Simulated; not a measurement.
**C2 (triplet): one geometry, many settings at distance C1–C2 = 1.785 Å**

Aim: run C2 (triplet) at one geometry under a spread of methods and options, and see what each costs and gives.

Method: the settings change from run to run; program: unnamed code, Gaussian basis.

21 further runs of the same task are left out: 1 for a known fault of the program, 15 that didn't finish, 5 set aside as unsound or not needed.

## 1. What is computed

The geometry derives from a PBE0/def2-TZVP stationary point (not a proven minimum). One bond is set to the value named and the two fragments are kept rigid.

2 atoms, charge 0, spin multiplicity 3.

Atoms are counted from 1 here; the program's logs count them from 0.

No contacts short enough for the rule that draws bonds.

## 2. MRCISD+Q(8,5)/6-31G

in.yaml reads:

```yaml
crystal:
  periodic: [false, false, false]
  atoms:
    - {symbol: C, position_ang: [0.000000, 0.000000, 0.000000]}
    - {symbol: C, position_ang: [0.000000, 0.000000, 1.785000]}
basis:
  gaussian: {orbitals: 6-31G}
magnetization: {spin_polarized: false, initial_magnetization: 2}
correlation: {method: fic_mrcisd_q, electrons: valence, active_space: {window: {electrons: 8, orbitals: 5}}}
```

Command:

```sh
> dft run in.yaml --threads 1 --pin off --events-out ev --progress --plain --max-ram 2393MiB
```

Output (excerpt; [...] marks lines left out):

```text
Functional definition: HF
  name "HF"
  cite "Fock, Z. Phys. 61, 126 (1930) doi:10.1007/BF01340294"
  parent pbe
[...]
254 factors; integrals over basis functions are off by at most 2.3e-4 eV
[...]
mean field -2050.82159444 eV, -75.3663034988 hartree, gradient 8.8e-6 eV, S^2 2.000000; 10 other end points of the search recorded, 0 dependent functions left out
reference -2050.42185311 eV, -75.3516132761 hartree; 7, 5 occupied and 11, 13 virtual orbitals, 254 factors
state -2050.82159444 eV, -75.3663034988 hartree
contracted CI cycle   1: correlation 0.00000000 eV, 0.0000000000 hartree, residual 1.24e1 eV
contracted CI cycle   2: correlation -3.30460174 eV, -0.1214418739 hartree, residual 3.09e0 eV
contracted CI cycle   3: correlation -3.67371529 eV, -0.1350065466 hartree, residual 1.69e0 eV
contracted CI cycle   4: correlation -3.77562500 eV, -0.1387516594 hartree, residual 8.88e-1 eV
contracted CI cycle   5: correlation -3.81579618 eV, -0.1402279231 hartree, residual 5.94e-1 eV
contracted CI cycle   6: correlation -3.82855406 eV, -0.1406967667 hartree, residual 2.64e-1 eV
contracted CI cycle   7: correlation -3.83071591 eV, -0.1407762130 hartree, residual 9.69e-2 eV
contracted CI cycle   8: correlation -3.83103283 eV, -0.1407878597 hartree, residual 4.78e-2 eV
contracted CI cycle   9: correlation -3.83110524 eV, -0.1407905209 hartree, residual 1.82e-2 eV
contracted CI cycle  10: correlation -3.83111401 eV, -0.1407908430 hartree, residual 5.47e-3 eV
contracted CI cycle  11: correlation -3.83111475 eV, -0.1407908703 hartree, residual 1.54e-3 eV
contracted CI cycle  12: correlation -3.83111481 eV, -0.1407908724 hartree, residual 4.37e-4 eV
contracted CI cycle  13: correlation -3.83111481 eV, -0.1407908726 hartree, residual 1.55e-4 eV
state -2050.82159444 eV, -75.3663034988 hartree; corrected -2055.45916596 eV, -75.5367311087 hartree
Total energy: -2055.45916596 eV, -75.5367311087 hartree
```

It took 0.45 s on 1 thread of Arm Neoverse V2, shared host.

From the report: 13 determinants; active occupations 2.00, 2.00, 2.00, 1.00, 1.00.

## 3. NEVPT2(6,5)/STO-3G

in.yaml reads:

```yaml
crystal:
  periodic: [false, false, false]
  atoms:
    - {symbol: C, position_ang: [0.000000, 0.000000, 0.000000]}
    - {symbol: C, position_ang: [0.000000, 0.000000, 1.785000]}
basis:
  gaussian: {orbitals: STO-3G}
magnetization: {spin_polarized: false, initial_magnetization: 2}
correlation: {method: sc_nevpt2, electrons: all, active_space: {window: {electrons: 6, orbitals: 5}, states: [{multiplicity: 3, weights: [0.5, 0.5, 1, 1]}, {multiplicity: 5, weights: [1]}], root: 0}}
```

Launched as before.

Output (excerpt; [...] marks lines left out):

```text
Functional definition: HF
  name "HF"
  cite "Fock, Z. Phys. 61, 126 (1930) doi:10.1007/BF01340294"
  parent pbe
[...]
149 factors; integrals over basis functions are off by at most 1.9e-8 eV
[...]
mean field -2025.18396884 eV, -74.4241381360 hartree, gradient 4.7e-7 eV, S^2 2.000000; 8 other end points of the search recorded, 0 dependent functions left out
reference -2024.21371983 eV, -74.3884821424 hartree; 7, 5 occupied and 3, 5 virtual orbitals, 149 factors
state -2025.99900058 eV, -74.4540899999 hartree
state -2025.54807327 eV, -74.4375187268 hartree
state -2024.63735565 eV, -74.4040504718 hartree
state -2023.66945394 eV, -74.3684807399 hartree
state -2025.99900058 eV, -74.4540899999 hartree; corrected -2027.55823425 eV, -74.5113907804 hartree
state -2025.54807327 eV, -74.4375187268 hartree; corrected -2027.13243725 eV, -74.4957430292 hartree
state -2024.63735565 eV, -74.4040504718 hartree; corrected -2025.58082354 eV, -74.4387222771 hartree
state -2023.66945394 eV, -74.3684807399 hartree; corrected -2025.57125447 eV, -74.4383706203 hartree
state -2025.40330426 eV, -74.4321985639 hartree
state -2025.40330426 eV, -74.4321985639 hartree; corrected -2026.64731517 eV, -74.4779151217 hartree
Total energy: -2027.55823425 eV, -74.5113907804 hartree
```

Wall time 0.42 s (1 thread of Arm Neoverse V2, shared host).

From the report: 48 determinants; active occupations (of the averaged states) 1.98, 1.37, 1.05, 0.99, 0.61.

## 4. BCCD on UHF/6-31G

in.yaml reads:

```yaml
crystal:
  periodic: [false, false, false]
  atoms:
    - {symbol: C, position_ang: [0.000000, 0.000000, 0.000000]}
    - {symbol: C, position_ang: [0.000000, 0.000000, 1.785000]}
basis:
  gaussian: {orbitals: 6-31G}
magnetization: {spin_polarized: true, initial_magnetization: 2}
correlation: {method: bccd, electrons: outside_noble_gas}
scf: {lower_state_search: full}
output: {forces: true}
```

Launched as before.

Output (excerpt; [...] marks lines left out):

```text
Functional definition: HF
  name "HF"
  cite "Fock, Z. Phys. 61, 126 (1930) doi:10.1007/BF01340294"
  parent pbe
[...]
254 factors; integrals over basis functions are off by at most 2.3e-4 eV
[...]
mean field -2051.41561126 eV, -75.3881332145 hartree, gradient 3.8e-6 eV, S^2 2.854807; 38 other end points of the search recorded, 0 dependent functions left out
determinant -2051.41561126 eV, -75.3881332145 hartree, with singles and doubles -2055.03729560 eV, -75.5212276588 hartree
determinant -2050.98277123 eV, -75.3722266365 hartree, with singles and doubles -2055.00846746 eV, -75.5201682445 hartree
determinant -2050.92880083 eV, -75.3702432609 hartree, with singles and doubles -2055.04434178 eV, -75.5214866013 hartree
determinant -2050.85995224 eV, -75.3677131221 hartree, with singles and doubles -2055.10250825 eV, -75.5236241798 hartree
[...]
determinant -2050.45517679 eV, -75.3528378986 hartree, with singles and doubles -2055.08025862 eV, -75.5228065208 hartree
2 core orbitals not correlated: weight in the atoms' cores, before any rotation towards them, 1.000 or more for the frozen orbitals, at most 0.000 for the correlated occupied ones
reference -2051.41561126 eV, -75.3881332145 hartree; 5, 3 occupied and 11, 13 virtual orbitals, 254 factors
second order -2.32985370 eV of doubles, -0.00000000 eV of singles
cycle   1  -3.74413399 eV  change    2.5e-2 eV  update   1.4e-1
[...]
cycle  29  -3.64669287 eV  change   -5.0e-7 eV  update   3.7e-7
WARN: the results are in doubt because among natural orbitals full CI differs from the method by -0.431 eV
[...]
Total energy: -2055.06230413 eV, -75.5221467056 hartree
Atom 0 at     0.000000     0.000000     0.000000 Å, force    -0.000000     0.000000     6.909342 eV/Å
Atom 1 at     0.000000     0.000000     1.785000 Å, force     0.000000     0.000000    -6.909342 eV/Å
Dipole moment:     0.000000    -0.000000     0.000110 e Å
In doubt: among natural orbitals full CI differs from the method by -0.431 eV
```

It took 2.1 s on 1 thread of Arm Neoverse V2, shared host.

From the report: ⟨S²⟩ of the determinant 2.855 (pure triplet: 2.00); correlation -3.6467 eV; largest double amplitude 0.25. The determinant is far from a pure spin state, so its energy mixes those of several spin states (harmless only where they are near-degenerate, as at dissociation). The program marks this result as in doubt; its last lines say why.

## 5. NEVPT2(2,10)/6-31G

in.yaml reads:

```yaml
crystal:
  periodic: [false, false, false]
  atoms:
    - {symbol: C, position_ang: [0.000000, 0.000000, 0.000000]}
    - {symbol: C, position_ang: [0.000000, 0.000000, 1.785000]}
basis:
  gaussian: {orbitals: 6-31G}
magnetization: {spin_polarized: false, initial_magnetization: 2}
correlation: {method: sc_nevpt2, electrons: all, active_space: {window: {electrons: 2, orbitals: 10}}}
accuracy: high
```

Same command.

Output (excerpt; [...] marks lines left out):

```text
Functional definition: HF
  name "HF"
  cite "Fock, Z. Phys. 61, 126 (1930) doi:10.1007/BF01340294"
  parent pbe
[...]
419 factors; integrals over basis functions are off by at most 2.3e-9 eV
[...]
mean field -2050.82167401 eV, -75.3663064229 hartree, gradient 2.0e-8 eV, S^2 2.000000; 10 other end points of the search recorded, 0 dependent functions left out
reference -2050.42196820 eV, -75.3516175053 hartree; 7, 5 occupied and 11, 13 virtual orbitals, 419 factors
state -2051.51928236 eV, -75.3919430571 hartree
state -2051.51928236 eV, -75.3919430571 hartree; corrected -2054.08424116 eV, -75.4862035542 hartree
WARN: 4 active orbitals are nearly empty or full. The corrections depend on them more than the energy does, and are more stable in an active space without them
Total energy: -2054.08424116 eV, -75.4862035542 hartree
```

Run time: 2 s. Hardware: 1 thread of Arm Neoverse V2, shared host.

From the report: 16 determinants; active occupations 0.89, 0.89, 0.11, 0.11, 0.00, 0.00, 0.00, 0.00, 0.00, 0.00. The report marks this result as in doubt.

## 6. HF/def2-mTZVP

in.yaml reads:

```yaml
crystal:
  periodic: [false, false, false]
  atoms:
    - {symbol: C, position_ang: [0.000000, 0.000000, 0.000000]}
    - {symbol: C, position_ang: [0.000000, 0.000000, 1.785000]}
basis:
  gaussian: {orbitals: def2-mTZVP}
magnetization: {spin_polarized: true, initial_magnetization: 2}
hamiltonian: {xc: hf, pseudopotentials: {relativity: scalar}}
output: {orbitals: {seedname: orbitals}}
```

The command is unchanged.

Output (excerpt; [...] marks lines left out):

```text
Functional definition: HF
  name "HF"
  cite "Fock, Z. Phys. 61, 126 (1930) doi:10.1007/BF01340294"
  parent pbe
[...]
346 factors; integrals over basis functions are off by at most 1.5e-3 eV
[...]
mean field -2052.96499725 eV, -75.4450720992 hartree, gradient 2.7e-5 eV, S^2 2.453209; 5 other end points of the search recorded, 0 dependent functions left out
reference -2052.96499725 eV, -75.4450720992 hartree; 7, 5 occupied and 31, 33 virtual orbitals, 346 factors
Total energy: -2052.96499725 eV, -75.4450720992 hartree
Relativity: scalar
```

Wall time 0.45 s (1 thread of Arm Neoverse V2, shared host).

From the report: ⟨S²⟩ of the determinant 2.453 (pure triplet: 2.00).

## 7. MRCISD+Q(relaxed)(8,7)/6-31G*

in.yaml reads:

```yaml
crystal:
  periodic: [false, false, false]
  atoms:
    - {symbol: C, position_ang: [0.000000, 0.000000, 0.000000]}
    - {symbol: C, position_ang: [0.000000, 0.000000, 1.785000]}
basis:
  gaussian: {orbitals: "6-31G*"}
magnetization: {spin_polarized: false, initial_magnetization: 2}
correlation: {method: fic_mrcisd_q_relaxed, electrons: outside_noble_gas, active_space: {window: {electrons: 8, orbitals: 7}, states: [{multiplicity: 3, weights: [1, 1]}]}}
scf: {lower_state_search: full}
```

Same command.

Output (excerpt; [...] marks lines left out):

```text
Functional definition: HF
  name "HF"
  cite "Fock, Z. Phys. 61, 126 (1930) doi:10.1007/BF01340294"
  parent pbe
[...]
502 factors; integrals over basis functions are off by at most 1.7e-7 eV
[...]
mean field -2051.36437034 eV, -75.3862501452 hartree, gradient 1.6e-6 eV, S^2 2.000000; 11 other end points of the search recorded, 0 dependent functions left out
reference -2051.02040625 eV, -75.3736096980 hartree; 7, 5 occupied and 23, 25 virtual orbitals, 502 factors
state -2053.44817613 eV, -75.4628285954 hartree
state -2053.44817613 eV, -75.4628285954 hartree
contracted CI cycle   1: correlation 0.00000000 eV, 0.0000000000 hartree, residual 1.69e1 eV
contracted CI cycle   2: correlation -3.90500542 eV, -0.1435063022 hartree, residual 3.54e0 eV
contracted CI cycle   3: correlation -4.10471790 eV, -0.1508456006 hartree, residual 1.28e0 eV
[...]
contracted CI cycle   5: correlation -4.13361186 eV, -0.1519074341 hartree, residual 2.90e-1 eV
contracted CI cycle   6: correlation -4.13529071 eV, -0.1519691305 hartree, residual 1.01e-1 eV
contracted CI cycle   7: correlation -4.13548883 eV, -0.1519764112 hartree, residual 5.22e-2 eV
contracted CI cycle   8: correlation -4.13553906 eV, -0.1519782571 hartree, residual 2.73e-2 eV
contracted CI cycle   9: correlation -4.13555255 eV, -0.1519787530 hartree, residual 1.24e-2 eV
contracted CI cycle  10: correlation -4.13555540 eV, -0.1519788577 hartree, residual 5.48e-3 eV
contracted CI cycle  11: correlation -4.13555600 eV, -0.1519788798 hartree, residual 2.37e-3 eV
contracted CI cycle  12: correlation -4.13555611 eV, -0.1519788839 hartree, residual 1.18e-3 eV
state -2053.44817613 eV, -75.4628285954 hartree; corrected -2057.90618739 eV, -75.6266574877 hartree
state -2053.44817613 eV, -75.4628285954 hartree; corrected -2057.90618739 eV, -75.6266574877 hartree
Total energy: -2057.90618739 eV, -75.6266574877 hartree
```

Run time: 2 s. Hardware: 1 thread of Arm Neoverse V2, shared host.

From the report: 152 determinants; active occupations (of the averaged states) 1.99, 1.90, 1.34, 1.34, 1.06, 0.19, 0.19.

## 8. NEVPT2(2,3)/def2-SVP

in.yaml reads:

```yaml
crystal:
  periodic: [false, false, false]
  atoms:
    - {symbol: C, position_ang: [0.000000, 0.000000, 0.000000]}
    - {symbol: C, position_ang: [0.000000, 0.000000, 1.785000]}
basis:
  gaussian: {orbitals: def2-SVP}
magnetization: {spin_polarized: false, initial_magnetization: 2}
correlation: {method: sc_nevpt2, electrons: valence, active_space: {window: {electrons: 2, orbitals: 3}}}
```

Launched as before.

Output (excerpt; [...] marks lines left out):

```text
Functional definition: HF
  name "HF"
  cite "Fock, Z. Phys. 61, 126 (1930) doi:10.1007/BF01340294"
  parent pbe
[...]
292 factors; integrals over basis functions are off by at most 2.0e-3 eV
[...]
mean field -2049.44004217 eV, -75.3155323895 hartree, gradient 1.1e-6 eV, S^2 2.000000; 7 other end points of the search recorded, 0 dependent functions left out
reference -2049.10204157 eV, -75.3031110963 hartree; 7, 5 occupied and 21, 23 virtual orbitals, 292 factors
state -2049.44004217 eV, -75.3155323895 hartree
state -2049.44004217 eV, -75.3155323895 hartree; corrected -2053.99313318 eV, -75.4828553978 hartree
WARN: 1 active orbitals are nearly empty or full. The corrections depend on them more than the energy does, and are more stable in an active space without them
Total energy: -2053.99313318 eV, -75.4828553978 hartree
```

Wall time 0.42 s (1 thread of Arm Neoverse V2, shared host).

From the report: 9 determinants; active occupations 1.00, 1.00, 0.00. The report marks this result as in doubt.

## 9. CCSD on ROHF/6-31G

in.yaml reads:

```yaml
crystal:
  periodic: [false, false, false]
  atoms:
    - {symbol: C, position_ang: [0.000000, 0.000000, 0.000000]}
    - {symbol: C, position_ang: [0.000000, 0.000000, 1.785000]}
basis:
  gaussian: {orbitals: 6-31G}
magnetization: {spin_polarized: false, initial_magnetization: 2}
correlation: {method: ccsd, electrons: valence}
output: {forces: true}
```

The command is unchanged.

Output (excerpt; [...] marks lines left out):

```text
Functional definition: HF
  name "HF"
  cite "Fock, Z. Phys. 61, 126 (1930) doi:10.1007/BF01340294"
  parent pbe
[...]
254 factors; integrals over basis functions are off by at most 2.3e-4 eV
[...]
mean field -2050.82159444 eV, -75.3663034988 hartree, gradient 8.8e-6 eV, S^2 2.000000; 13 other end points of the search recorded, 0 dependent functions left out
[...]
determinant -2050.82159444 eV, -75.3663034988 hartree, with singles and doubles -2055.10007450 eV, -75.5235347411 hartree
determinant -2050.42185311 eV, -75.3516132761 hartree, with singles and doubles -2055.07929813 eV, -75.5227712235 hartree
determinant -2049.76110727 eV, -75.3273313142 hartree, with singles and doubles -2055.11430693 eV, -75.5240577733 hartree
determinant -2049.76110727 eV, -75.3273313142 hartree, with singles and doubles -2055.11431048 eV, -75.5240579035 hartree
[...]
unrestricted determinant -2051.41561126 eV, -75.3881332145 hartree, S^2 2.8548
2 core orbitals not correlated: weight in the atoms' cores, before any rotation towards them, 1.000 or more for the frozen orbitals, at most 0.000 for the correlated occupied ones
reference -2049.33189486 eV, -75.3115580490 hartree; 5, 3 occupied and 11, 13 virtual orbitals, 254 factors
second order -5.79486157 eV of doubles, -0.11202695 eV of singles
cycle   1  -5.12533358 eV  change    3.3e-1 eV  update   1.3e-1
[...]
cycle  15  -5.78984162 eV  change    1.4e-6 eV  update   3.9e-7
WARN: the results are in doubt because among natural orbitals full CI differs from the method by -0.467 eV
[...]
Total energy: -2055.12173648 eV, -75.5243308040 hartree
Atom 0 at     0.000000     0.000000     0.000000 Å, force    -0.000000     0.000000     6.832243 eV/Å
Atom 1 at     0.000000     0.000000     1.785000 Å, force     0.000000    -0.000000    -6.832243 eV/Å
Dipole moment:    -0.000000     0.000000    -0.000000 e Å
In doubt: among natural orbitals full CI differs from the method by -0.467 eV
```

It took 1.4 s on 1 thread of Arm Neoverse V2, shared host.

From the report: correlation -5.7898 eV; T1 0.036; largest double amplitude 0.25. The program marks this result as in doubt; its last lines say why.

## 10. CCSDT on ROHF/STO-3G

in.yaml reads:

```yaml
crystal:
  periodic: [false, false, false]
  atoms:
    - {symbol: C, position_ang: [0.000000, 0.000000, 0.000000]}
    - {symbol: C, position_ang: [0.000000, 0.000000, 1.785000]}
basis:
  gaussian: {orbitals: STO-3G}
magnetization: {spin_polarized: false, initial_magnetization: 2}
correlation: {method: ccsdt, electrons: all}
scf: {omitted_lower_state_checks: [cluster_reference]}
```

Same command.

Output (excerpt; [...] marks lines left out):

```text
Functional definition: HF
  name "HF"
  cite "Fock, Z. Phys. 61, 126 (1930) doi:10.1007/BF01340294"
  parent pbe
[...]
149 factors; integrals over basis functions are off by at most 1.9e-8 eV
[...]
mean field -2025.18396884 eV, -74.4241381360 hartree, gradient 4.7e-7 eV, S^2 2.000000; 8 other end points of the search recorded, 0 dependent functions left out
reference -2025.18396884 eV, -74.4241381360 hartree; 7, 5 occupied and 3, 5 virtual orbitals, 149 factors
second order -1.55765632 eV of doubles, -0.01522269 eV of singles
cycle   1  -2.09309438 eV  change   -5.2e-1 eV  update   1.0e-1
[...]
cycle  21  -3.29649108 eV  change    3.2e-7 eV  update   7.4e-7
WARN: in the space of 9 natural orbitals, full CI finds another state of this spin 0.258 eV below this run's state, or below the method's energy where it doesn't find this run's state
WARN: the results are in doubt because among natural orbitals full CI differs from the method by -0.095 eV
Total energy: -2028.48045993 eV, -74.5452819489 hartree
In doubt: among natural orbitals full CI differs from the method by -0.095 eV
Checks for a lower state left out: cluster_reference
```

Wall time 1.2 s (1 thread of Arm Neoverse V2, shared host).

From the report: correlation -3.2965 eV; T1 0.107; largest double amplitude 0.37. Mind the lines of doubt at the end of the log.

## 11. All runs side by side

Where basis and cores are those of an earlier FCI/6-31G run (-2055.7334 eV), and the state is the same kind, the miss against it is given. † marks a result that the program doubts.

| level | correlated | functions | energy (eV) | from FCI (meV) | time |
| --- | --- | --- | --- | --- | --- |
| MRCISD+Q(8,5)/6-31G | valence | 18 | -2055.4592 |  | 0.45 s |
| NEVPT2(6,5)/STO-3G (lowest root of an average) | all | 10 | -2027.5582 |  | 0.42 s |
| BCCD on UHF/6-31G † | outside noble gas | 18 | -2055.0623 | 671.1 | 2.1 s |
| NEVPT2(2,10)/6-31G † | all | 18 | -2054.0842 |  | 2 s |
| HF/def2-mTZVP (relativity set) |  | 38 | -2052.9650 |  | 0.45 s |
| MRCISD+Q(relaxed)(8,7)/6-31G* (mean of several states) | outside noble gas | 30 | -2057.9062 |  | 2 s |
| NEVPT2(2,3)/def2-SVP † | valence | 28 | -2053.9931 |  | 0.42 s |
| CCSD on ROHF/6-31G † | valence | 18 | -2055.1217 | 611.7 | 1.4 s |
| CCSDT on ROHF/STO-3G † | all | 10 | -2028.4805 |  | 1.2 s |

## 12. Summary of results

| quantity | value |
| --- | --- |
| runs | 9 |
| quickest | NEVPT2(6,5)/STO-3G (lowest root of an average), 0.42 s |
| slowest | BCCD on UHF/6-31G †, 2.1 s |

Total energies in different bases, with other cores or another treatment of relativity can't be set against each other. BCCD on UHF/6-31G † took 5 times as long as NEVPT2(6,5)/STO-3G (lowest root of an average); the jobs differ in more than the method. Among the correlated runs with a miss given, it spans +612 to +671 meV.
